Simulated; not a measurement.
Rock-salt BaSe, treated with r²SCAN+SOC (PAW).

Numerical settings: plane-wave cutoff 560 eV, 10×10×10 k mesh, Fermi–Dirac smearing 0.01 eV, PAW data made under PBE.

Response to compression and expansion:

```csv
V (Å³/atom),P (GPa),direct gap at Γ (eV),smallest gap on the k mesh (eV)
34.501,2.74,3.849,2.152
35.235,1.73,3.745,2.190
35.969,0.82,3.646,2.225
36.703,0.00,3.551,2.257
37.437,-0.73,3.460,2.286
38.171,-1.39,3.373,2.313
38.905,-1.98,3.289,2.337
```

The fundamental gap (2.26 eV at the equilibrium volume, with added k points) lies elsewhere than Γ–Γ.

Measured, for comparison: band gap 3.42 eV (2 K, zero-point motion not removed, indirect Γ–X, single crystal, as cited; as tabulated in Sobolev et al. (2017), doi:10.1007/s10812-017-0427-1).

The program is an electronic-structure code.
